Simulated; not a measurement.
# H2O: geometry optimisation

The task is a geometry optimisation, for H2O. SMILES: O.

All numbers are computed with the Python package of the program. Level of theory: PBE/cc-pVDZ.

## Step 1: The system

Bond lengths: O1–H2 0.969 Å, O1–H3 0.969 Å. Angles: H2–O1–H3 104.0°.

The script holds or builds the structure itself.

## Step 2: Script

File h2o.py:

```python
'''Relax the H2O molecule.'''

import itertools

import dft as az
from ase.data import atomic_numbers, covalent_radii
import numpy as np


def main() -> None:
    geometry = (
        az.Crystal.molecule()
        .atom('O', (0.0073, 0.3977, 0.0))
        .atom('H', (-0.767, -0.1849, 0.0))
        .atom('H', (0.7597, -0.2129, 0.0))
    )

    job = (
        geometry.calculation()
        .basis(gaussian='cc-pVDZ')
        .functional('pbe')
    )
    symbols = [site.symbol for site in geometry.cartesian_sites]
    start = np.array([site.position_ang for site in geometry.cartesian_sites], dtype=float)
    rep = job.relax(force_tolerance=0.01).run(threads=1).report
    end = np.array(rep['positions_ang'])

    print(f'E = {rep["free_energy_ev"]:.6f} eV = {rep["free_energy_ev"] / 27.211386246:.7f} Ha')
    print('converged:', rep['converged'], ' doubts:', rep['published_state_doubts'] or 'none')

    # pairs closer than 1.2 times the sum of covalent radii, before or after
    radius = [covalent_radii[atomic_numbers[s]] for s in symbols]
    span = lambda where, i, j: np.linalg.norm(where[i] - where[j])
    bonded = [(i, j) for i, j in itertools.combinations(range(len(symbols)), 2) if min(span(start, i, j), span(end, i, j)) < 1.2 * (radius[i] + radius[j])]
    print('pair        before    after (A)')
    for i, j in bonded:
        print(f'{symbols[i]}{i}-{symbols[j]}{j}'.ljust(10), f'{span(start, i, j):8.4f} {span(end, i, j):8.4f}')

    charges = rep['charge_distribution']
    print('dipole moment', round(4.803205 * float(np.linalg.norm(charges['dipole_moment_e_ang'])), 3), 'D')
    print('Mulliken:', [(s, round(q, 3)) for s, q in zip(symbols, charges['mulliken_charges_e'])])
    with open('h2o_opt.xyz', 'w') as handle:
        handle.write(f'{len(symbols)}\nrelaxed H2O\n')
        handle.writelines(f'{s:2s} {x:11.6f} {y:11.6f} {z:11.6f}\n' for s, (x, y, z) in zip(symbols, end))


if __name__ == '__main__':
    main()
```

## Step 3: What the engine is handed

The package turns the script's settings into the engine's input:

```yaml
crystal:
  periodic: [false, false, false]
  atoms:
    - { symbol: O, position_ang: [0.0073, 0.3977, 0.0] }
    - { symbol: H, position_ang: [-0.767, -0.1849, 0.0] }
    - { symbol: H, position_ang: [0.7597, -0.2129, 0.0] }
basis:
  gaussian:
    orbitals: cc-pVDZ
hamiltonian:
  xc: pbe
relax:
  f_tol: 0.01
```

## Step 4: The run

Launch:

```console
$ python h2o.py
```

**Question.** What results will this script give? Wanted: total energy; dipole moment; moves of the relaxation; energy gained; last largest force component.

**Answer**, as computed:

| quantity | value |
| --- | --- |
| total energy | -2077.1591 eV |
| dipole moment | 1.90 D |
| moves of the relaxation | 3 |
| energy gained | 0.006 eV |
| last largest force component | 0.0003 eV/Å |

After 3 moves the largest shift is 0.014 Å, of atom 1 (O). Against the measured dipole moment of H2O, 0.5 D (5 K; molecule matrix; “Infrared spectroscopy of endohedral water in C60”, 2021, arxiv:2102.06389), the calculated 1.90 D is off by +280.9 %. So large a miss can be the level of theory's own, or it may mean another phase, state or a wrong row. 3 values of this kind are on record (0.5 to 1.857 D); this one was drawn at random among those near their median, those with a stated uncertainty first. The end point is the stationary point reached from this start; no frequency run checks that it is a minimum, and the basis set is modest.

**Sources of the measured values.**

The water molecule has been measured as vapour, isolated in solid neon, and enclosed singly in $\mathrm{C_{60}}$, where the cage alters its properties.

Infrared absorption of solid $\mathrm{H_2O@C_{60}}$ at 5 K puts the bending fundamental $\nu_2$ at $1569.2\ \mathrm{cm^{-1}}$ for ortho and $1571.0\ \mathrm{cm^{-1}}$ for para water, and the symmetric stretch $\nu_1$ at $3573.2$ and $3573.7\ \mathrm{cm^{-1}}$ respectively [2]. The antisymmetric stretch $\nu_3$, an average of two rovibrational lines, is $3659.6\ \mathrm{cm^{-1}}$ [2]. Combination bands lie at $5205.2$ ($\nu_2+\nu_3$), $6716.6$ ($2\nu_2+\nu_3$, 10 K) and $7065.8\ \mathrm{cm^{-1}}$ ($\nu_1+\nu_3$) [2]. The overtones $2\nu_2$, $3105.5\ \mathrm{cm^{-1}}$ at 10 K, and $2\nu_1$, $7027.0\ \mathrm{cm^{-1}}$, are estimates from para lines less their rotational energy [2]. Relative to free water, the cage lowers the bend and its overtone by 1.6% and the other frequencies by about 2.4% [2]. In solid neon at 6.5 K, a water band in the bending region appears at $1595.9\ \mathrm{cm^{-1}}$ [3]. Anharmonicity places the fundamentals of free water below its harmonic wavenumbers, by roughly $180\ \mathrm{cm^{-1}}$ for the stretches and $50\ \mathrm{cm^{-1}}$ for the bend, and the cage shift is additional.

The caged molecule also absorbs at $110\ \mathrm{cm^{-1}}$ through quantised motion of its centre of mass [2]. Fitted ground-state rotational constants, which absorb translation–rotation coupling, are $A=24.15\pm0.17$, $B=15.3\pm0.8$ and $C=8.48\pm0.07\ \mathrm{cm^{-1}}$ [2]. The dipole moment is $0.50\pm0.05$ D from infrared intensities, against $0.51\pm0.05$ D from earlier dielectric measurements [2]. Both are about a quarter of the free-molecule value, a reduction ascribed to the opposing dipole induced in the cage [2].

For $\mathrm{H_2{}^{17}O}$ vapour at 0.1–0.3 Pa, Lamb-dip spectroscopy gives $216698971.73\pm0.02$ MHz for the $1_{11}\leftarrow0_{00}$ line of the $(200)\leftarrow(000)$ overtone, with hyperfine structure removed [4]. This is a single rovibrational line, not the band origin. The $^{17}\mathrm{O}$ quadrupole coupling constants in the excited (200) state are $\chi_{aa}=-8.86\pm0.09$ and $\chi_{bb}=-1.86\pm0.14$ MHz, with $3\sigma$ uncertainties [4].

Electron impact gives an appearance energy of $12.6\pm0.5$ eV for $\mathrm{H_2O^+}$, measured on residual water from a copper carboxylate sample [5]. Emission from excited $\mathrm{H_2O^+}$ in high bending levels begins at $15.8\pm0.3$ eV, compared with an earlier $15.0\pm0.5$ eV [1]; these are not lowest ionisation energies.

Dissociation to $\mathrm{OH}(A\,^2\Sigma^+)$ has an emission threshold of $9.4\pm0.3$ eV, just above the thermochemical minimum, while an earlier measurement gave $9.0\pm0.3$ eV [1]. The two agree within their uncertainties. Balmer-$\alpha$ emission from the hydrogen fragment starts at $17.74\pm0.3$ eV, and emission from $\mathrm{OH^+}(A\,^3\Pi)$ at about $23.0\pm0.3$ eV [1]. The latter exceeds its thermochemical minimum by more than 1 eV, so it is better read as an onset of detectable emission than as a reaction energy.

Sources

[1] "Diagnostics of collisions between electrons and water molecules in near-ultraviolet and visible wavelengths" (2019, arXiv:1909.08878)
[2] "Infrared spectroscopy of endohedral water in C$_{60}$" (2021, arXiv:2102.06389)
[3] "Separate silicate and carbonaceous solids formed from mixed atomic and molecular species diffusing in neon ice" (2020, arXiv:2002.10728)
[4] "Hyperfine-Resolved Near-Infrared Spectra of H217O" (2021, doi:10.1021/acs.jpca.1c05681)
[5] "Electron interaction with copper(II) carboxylate compounds" (2018, doi:10.3762/bjnano.9.38)

“Infrared spectroscopy of endohedral water in C60”, 2021, arxiv:2102.06389 reports, for molecules in a matrix of H2O at 5 K: dipole moment 0.5 ± 0.05 D.

Of two timed runs behind this (inputs of 3 atoms), the shorter needed 0.51 s of wall time and the longer 0.9 s, on one thread of Intel Xeon 6975P-C (Granite Rapids). The hosts were shared with other jobs. The program was a development build.
